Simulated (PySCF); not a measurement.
# One shape, several levels: C3H3N (SMILES C=CC#N)

We compute a comparison of 6 runs (B3LYP/6-31G*, M06-L/6-311+G**, PBE/6-311+G**, SVWN5/6-311+G**, r2SCAN/6-311+G**, CCSD(T)/6-311+G**) of C3H3N. Input form: a Python script.

Program for the calculation: PySCF 2.14.0.

1 further run of the same task is left out (set aside as unsound or not needed).

**Experimental background.**

Vinyl cyanide (C₃H₃N), free molecule: rotational constants, level spacings and dipole moment

Q: What are the rotational constants of the ground vibrational state?
A: For the main isotopologue in the gas, rotational spectroscopy gives A = 49850.69655 ± 0.00043 MHz, B = 4971.212565 ± 0.000037 MHz and C = 4513.828516 ± 0.000039 MHz, quoted from earlier work [1]. These constants include zero-point motion, whose effect is far larger than the stated uncertainties. A calculated equilibrium geometry therefore needs a vibrational correction before the comparison means anything at this precision.

Q: How do the constants change when the molecule vibrates?
A: Coupled fits to laboratory spectra, largely broadband and taken at room temperature, show shifts in both directions [1]. In the ν₁₀ state all three constants fall, to A = 49550.03 ± 0.63, B = 4965.6692 ± 0.0098 and C = 4509.6228 ± 0.0013 MHz [1]. In the combination state ν₁₁ + ν₁₅ they rise, to 49890.72 ± 0.61, 4992.6723 ± 0.0070 and 4531.6029 ± 0.0013 MHz [1]. The largest changes are in A, which is 51864.336 ± 0.036 MHz in 2ν₁₅ but 47990.329 ± 0.047 MHz in 3ν₁₁ [1]. The ν₁₄ state lies between these two, at 50344.872 ± 0.021 MHz [1].

Q: Which vibrational energies are known from the same spectra?
A: Perturbations in the rotational spectrum fix the spacings between interacting levels very closely. The ν₁₁ + ν₁₅ level lies 2.391494 ± 0.000005 cm⁻¹ above ν₁₀, and 2ν₁₁ + ν₁₅ lies 6.44502 ± 0.00003 cm⁻¹ above ν₁₀ + ν₁₁ [1]. Above 2ν₁₅, ν₁₄ follows at 18.31812 ± 0.00002 cm⁻¹ and 3ν₁₁ at 23.16415 ± 0.00003 cm⁻¹ [1]. These are differences between anharmonic levels, not fundamental frequencies. Harmonic calculations can easily err by more than the smaller gaps, and may even reverse the order of the levels.

Q: What is the dipole moment?
A: The larger component, μₐ, is 3.815 ± 0.012 D from earlier laboratory work [2]. The smaller one, μ_b, is less settled: laboratory determinations quoted from 1985 and 2011 gave 0.894 ± 0.068 D and 0.687 ± 0.008 D [2]. Relative intensities of a-type and b-type lines from the cold interstellar cloud TMC-1 give 0.80 ± 0.03 D, with μₐ held at the laboratory value [2].

Q: Which value of μ_b suits a comparison best?
A: The astronomical study finds that the previously derived μ_b cannot reproduce its b-type intensities [2]. Its own result lies between the 1985 and 2011 values, and differs from the 2011 one by more than the combined uncertainties. Until the disagreement is resolved, a calculated μ_b is better set against the range of these three values than against the one with the smallest stated error.

Sources

[1] "Laboratory Characterization and Astrophysical Detection of Vibrationally Excited States of Vinyl Cyanide in Orion-KL" (2014, arXiv:1407.4363)
[2] "CN and CCH derivatives of ethylene and ethane: Confirmation of the detection of CH$_3$CH$_2$CCH in TMC-1" (2024, arXiv:2404.07585)

This is context; the session makes no direct comparison.

### Step 1. The system as given

C3H3N: 7 atoms, total charge 0, spin state singlet. SMILES: `C=CC#N`. The shape is that of a PBE0-D4/def2-TZVP optimisation.

Bond lengths: C1–C2 1.329 Å, C2–C3 1.423 Å, C3–N4 1.152 Å, C1–H5 1.083 Å, C1–H6 1.083 Å, C2–H7 1.085 Å. Angles: C1–C2–C3 122.7°, C2–C3–N4 178.9°, C1–C2–H7 121.5°, C3–C2–H7 115.8°, C2–C1–H5 121.6°, C2–C1–H6 120.6°, H5–C1–H6 117.9°.

### Step 2. The energy at B3LYP/6-31G(d) (spherical functions) (run 1)

calc.py reads:

```python
from pyscf import gto, dft

mol = gto.M(
    atom='''
C       -0.540840       0.829550      -0.350560
C        0.371580       0.105220       0.289410
C        0.413320      -1.315880       0.218830
N        0.465120      -2.465750       0.175380
H       -1.304630       0.366690      -0.963300
H       -0.540500       1.909410      -0.272510
H        1.135950       0.570750       0.902750
''',
    max_memory=1860,
    basis='6-31g*',
    spin=0,
    verbose=4,
)

ks = dft.RKS(mol)
ks.xc = 'b3lyp'
ks.grids.level = 5
ks.conv_tol = 1e-10
ks.kernel()
if not ks.converged:
    ks = ks.newton().run(ks.mo_coeff, ks.mo_occ)

e_final = ks.e_tot
print('E(%s) = %.9f' % ('B3LYP', e_final))
```

On the command line:

```bash
$ OMP_NUM_THREADS=1 python calc.py
```

Output:

```text
PySCF version 2.14.0

[INPUT] num. atoms = 7
[INPUT] num. electrons = 28
[INPUT] charge = 0
[INPUT] spin (= nelec alpha-beta = 2S) = 0
[INPUT] symmetry False subgroup None
[INPUT] Mole.unit = angstrom
[INPUT] Symbol           X                Y                Z      unit          X                Y                Z       unit  Magmom
[INPUT]  1 C     -0.540840000000   0.829550000000  -0.350560000000 AA   -1.022039477210   1.567622306633  -0.662462390228 Bohr   0.0
[INPUT]  2 C      0.371580000000   0.105220000000   0.289410000000 AA    0.702184433366   0.198836982827   0.546905637710 Bohr   0.0
[INPUT]  3 C      0.413320000000  -1.315880000000   0.218830000000 AA    0.781061601805  -2.486652812793   0.413528767839 Bohr   0.0
[INPUT]  4 N      0.465120000000  -2.465750000000   0.175380000000 AA    0.878949415058  -4.659592191646   0.331420167726 Bohr   0.0
[INPUT]  5 H     -1.304630000000   0.366690000000  -0.963300000000 AA   -2.465393393891   0.692943672617  -1.820373175794 Bohr   0.0
[INPUT]  6 H     -0.540500000000   1.909410000000  -0.272510000000 AA   -1.021396970327   3.608261959506  -0.514969266205 Bohr   0.0
[INPUT]  7 H      1.135950000000   0.570750000000   0.902750000000 AA    2.146634391200   1.078561185596   1.705950258951 Bohr   0.0

nuclear repulsion = 90.5293706970605
number of shells = 30
number of NR pGTOs = 120
number of NR cGTOs = 62
basis = 6-31g*
ecp = {}

******** <class 'pyscf.dft.rks.RKS'> ********
method = RKS
initial guess = minao
damping factor = 0
level_shift factor = 0
DIIS = <class 'pyscf.scf.diis.CDIIS'>
diis_start_cycle = 1
diis_space = 8
diis_damp = 0
SCF conv_tol = 1e-10
SCF conv_tol_grad = None
SCF max_cycles = 50
direct_scf = True
direct_scf_tol = 1e-13
XC library pyscf.dft.libxc version 7.0.0
    S. Lehtola, C. Steigemann, M. J.T. Oliveira, and M. A.L. Marques.,  SoftwareX 7, 1–5 (2018)
XC functionals = b3lyp
    P. J. Stephens, F. J. Devlin, C. F. Chabalowski, and M. J. Frisch.,  J. Phys. Chem. 98, 11623 (1994)
radial grids:
    Treutler-Ahlrichs [JCP 102, 346 (1995); DOI:10.1063/1.469408] (M4) radial grids

becke partition: Becke, JCP 88, 2547 (1988); DOI:10.1063/1.454033
pruning grids: <function nwchem_prune>
grids dens level: 5
symmetrized grids: False
atomic radii adjust function: <function treutler_atomic_radii_adjust>
small_rho_cutoff = 0
Set gradient conv threshold to 1e-05
Initial guess from minao.
tot grids = 241672
init E= -171.236283881553
  HOMO = -0.317483234723761  LUMO = -0.113484377817857  gap/eV = 5.55109
cycle= 1 E= -170.781807320846  delta_E= 0.454  |g|= 0.414  |ddm|= 2.85
  HOMO = -0.247244291660439  LUMO = -0.0335428630069097  gap/eV = 5.81511
cycle= 2 E= -170.629864522083  delta_E= 0.152  |g|= 0.917  |ddm|= 1.24
  HOMO = -0.273372552215879  LUMO = -0.0389861451666156  gap/eV = 6.37798
cycle= 3 E= -170.823357223796  delta_E= -0.193  |g|= 0.112  |ddm|= 0.856
  HOMO = -0.292315217676312  LUMO = -0.0567959845647743  gap/eV = 6.40880
cycle= 4 E= -170.826529134616  delta_E= -0.00317  |g|= 0.026  |ddm|= 0.121
  HOMO = -0.290765571296346  LUMO = -0.0539481483560187  gap/eV = 6.44413
cycle= 5 E= -170.826672104548  delta_E= -0.000143  |g|= 0.0115  |ddm|= 0.0361
  HOMO = -0.290395165053721  LUMO = -0.0538023080182248  gap/eV = 6.43802
cycle= 6 E= -170.82670905663  delta_E= -3.7e-05  |g|= 0.00296  |ddm|= 0.0132
  HOMO = -0.290384359302231  LUMO = -0.0537831970817164  gap/eV = 6.43825
cycle= 7 E= -170.826711208195  delta_E= -2.15e-06  |g|= 0.000503  |ddm|= 0.00259
  HOMO = -0.290406155902972  LUMO = -0.0538061955733014  gap/eV = 6.43821
cycle= 8 E= -170.826711270832  delta_E= -6.26e-08  |g|= 6.54e-05  |ddm|= 0.000468
  HOMO = -0.290407214663762  LUMO = -0.0538063543563281  gap/eV = 6.43824
cycle= 9 E= -170.826711271771  delta_E= -9.39e-10  |g|= 1.77e-05  |ddm|= 7.61e-05
  HOMO = -0.29040708908467  LUMO = -0.0538059204603893  gap/eV = 6.43825
cycle= 10 E= -170.826711271851  delta_E= -8.04e-11  |g|= 2.09e-06  |ddm|= 1.99e-05
  HOMO = -0.290407104044545  LUMO = -0.0538058569320987  gap/eV = 6.43825
Extra cycle  E= -170.826711271846  delta_E= 5.46e-12  |g|= 4.71e-06  |ddm|= 4.92e-06
converged SCF energy = -170.826711271846
E(B3LYP) = -170.826711272
```

It took 9.9 s on 1 thread of Arm Neoverse V1, shared host; peak memory 0.32 GiB.

### Step 3. A single-point energy at M06-L/6-311+G(d,p) (run 2)

calc.py reads:

```python
# C=CC#N
from pyscf import gto, dft

mol = gto.Mole()
mol.atom = '''
C     -1.022039     1.567622    -0.662462
C      0.702184     0.198837     0.546906
C      0.781062    -2.486653     0.413529
N      0.878949    -4.659592     0.331420
H     -2.465393     0.692944    -1.820373
H     -1.021397     3.608262    -0.514969
H      2.146634     1.078561     1.705950
'''
mol.unit = 'bohr'
mol.verbose = 3
mol.charge = 0
mol.max_memory = 1860
mol.basis = '6-311+g**'
mol.build()

mf = dft.RKS(mol, xc='m06-l')
mf.conv_tol = 1e-10
mf.grids.level = 5
mf.kernel()
if not mf.converged:
    mf = mf.newton().run(mf.mo_coeff, mf.mo_occ)

e_tot = mf.e_tot
print('Final energy', e_tot)
```

On the command line:

```bash
$ OMP_NUM_THREADS=1 python calc.py
```

Output:

```text
converged SCF energy = -170.85263931714
Final energy -170.85263931714042
```

Run time: 65 s. Hardware: 1 thread of Arm Neoverse V1, shared host; peak memory 0.58 GiB.

Runs 3 to 5 aren't shown in full; the table further down has their settings and results.

### Step 4. The energy at CCSD(T)/6-311+G(d,p) (run 6)

input.py reads:

```python
from pyscf import gto, cc

mol = gto.M(
    atom=[
    ('C', (-0.540840, 0.829550, -0.350560)),
    ('C', (0.371580, 0.105220, 0.289410)),
    ('C', (0.413320, -1.315880, 0.218830)),
    ('N', (0.465120, -2.465750, 0.175380)),
    ('H', (-1.304630, 0.366690, -0.963300)),
    ('H', (-0.540500, 1.909410, -0.272510)),
    ('H', (1.135950, 0.570750, 0.902750)),
],
    basis='6-311+g**',
    max_memory=1860,
    charge=0,
    spin=0,
    verbose=3,
)

calc0 = mol.RHF()
calc0.conv_tol = 1e-10
calc0.kernel()
if not calc0.converged:
    calc0 = calc0.newton().run(calc0.mo_coeff, calc0.mo_occ)

mycc = cc.CCSD(calc0, frozen=4)
mycc.kernel()
e_t = mycc.ccsd_t()
energy = mycc.e_tot + e_t
print('E(%s) = %.9f' % ('CCSD(T)', energy))
```

On the command line:

```bash
$ OMP_NUM_THREADS=1 python input.py
```

Output:

```text
converged SCF energy = -169.80973089239
E(CCSD) = -170.4037301515332  E_corr = -0.5939992591431935
CCSD(T) correction = -0.0277513001193248
E(CCSD(T)) = -170.431481452
```

It took 74 s on 1 thread of Arm Neoverse V1, shared host; peak memory 0.79 GiB.

### Step 5. The series

| run | level | integration grid | frozen core orbitals | energy (Eh) | dipole moment (D) of the reference | HOMO energy (eV) | LUMO energy (eV) | wall time |
| --- | --- | --- | --- | --- | --- | --- | --- | --- |
| 1 | B3LYP/6-31G* (spherical functions) | 5 | – | -170.826711 | 3.85 | -7.90 | -1.46 | 9.9 s |
| 2 | M06-L/6-311+G** | 5 | – | -170.852639 | 3.96 | -7.55 | -2.50 | 65 s |
| 3 | PBE/6-311+G** | 5 | – | -170.660567 | 3.93 | -7.38 | -2.72 | 25 s |
| 4 | SVWN5/6-311+G** | 5 | – | -169.352017 | 4.01 | -7.60 | -2.97 | 20 s |
| 5 | r2SCAN/6-311+G** | 5 | – | -170.772156 | 4.04 | -7.59 | -2.57 | 70 s |
| 6 | CCSD(T)/6-311+G** | – | 4 | -170.431481 | 4.38 | -10.89 | 1.52 | 74 s |

### Step 6. Results

| quantity | value |
| --- | --- |
| run 6: total energy | -170.43148 Eh |
| run 6: dipole moment (Hartree–Fock density) | 4.38 D |
| run 6: HOMO energy (Hartree–Fock orbitals) | -10.89 eV |
| run 6: LUMO energy (Hartree–Fock orbitals) | 1.52 eV |
| run 6: HOMO–LUMO gap (Hartree–Fock orbitals) | 12.41 eV |
| run 6: correlation energy (4 core orbitals frozen) | -621.8 mEh |
| run 6: (T) correction | -27.75 mEh |
| run 6: T1 diagnostic | 0.014 |

Over runs 1, 2, 3, 4, 5 the dipole moment (its size) runs from 3.85 D (B3LYP/6-31G*) to 4.04 D (r2SCAN/6-311+G**). The two ends differ in method and basis. Over runs 1, 2, 3, 4, 5 the HOMO–LUMO gap runs from 4.64 eV (SVWN5/6-311+G**) to 6.44 eV (B3LYP/6-31G*). Totals of different functionals can't be ranked against each other. All runs together took 4.4 min, the longest 74 s.
